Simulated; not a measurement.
Question: SrTe (rock salt, Fm-3m) is relaxed with PBEsol in a plane-wave PAW code. What lattice parameters of the conventional cell result?

Answer: a = 6.607 Å.

Question: Is it a metal or does it have a gap at this level?

Answer: A gap of 1.57 eV, indirect.

Measured, for comparison: a (Å) 6.659 [temperature not stated; as given in S. C. Rakesh Roshan, N. Yedukondalu, Rajmohan Muthaiah et al., ACS Applied Energy Materials (2021), arXiv:2110.13857] against 6.607. The calculation is for a static lattice.

The cell was relaxed with PBEsol under the symmetry of its start. Scalar-relativistic: spin–orbit coupling is off unless named, which matters more the heavier the elements.

Potentials: the later of the program's two PAW sets.
